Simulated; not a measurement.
In PBE (plane waves, PAW), Li₂O in the anti-fluorite structure (Fm-3m) relaxes to a = 4.626 Å. O has 8 nearest neighbours from 2.00 Å (cubic); Li has 4 nearest neighbours from 2.00 Å (tetrahedral). Against the elements it lies at -1.83 eV/atom, with no fitted shifts.

It is gapped at this level: 4.98 eV (indirect). The valence maximum lies at Γ and the conduction minimum at X (3 equivalent valleys). The electron mass is 0.44, 0.44, 0.85 mₑ (principal values).

The bulk modulus is 79.4 GPa.

Measured, for comparison: gap (eV) 8.00 [temperature not stated; as given in arXiv:1807.05623] against 4.98; a (Å) 4.573 [0 K or low temperature; as given in Alok Shukla, Michael Dolg, Peter Fulde et al., The Journal of Chemical Physics (1998), arXiv:cond-mat/9803380] against 4.626; B₀ (GPa) 89.0 [0 K or low temperature; as given in Alok Shukla, Michael Dolg, Peter Fulde et al., The Journal of Chemical Physics (1998), arXiv:cond-mat/9803380] against 79.4. The calculation is for a static lattice.

The cell was relaxed with PBE under the symmetry of its start. The references are the lowest solids computed at this level, not always the standard phases (solids in place of the gases).

Potentials: the later of the program's two PAW sets.
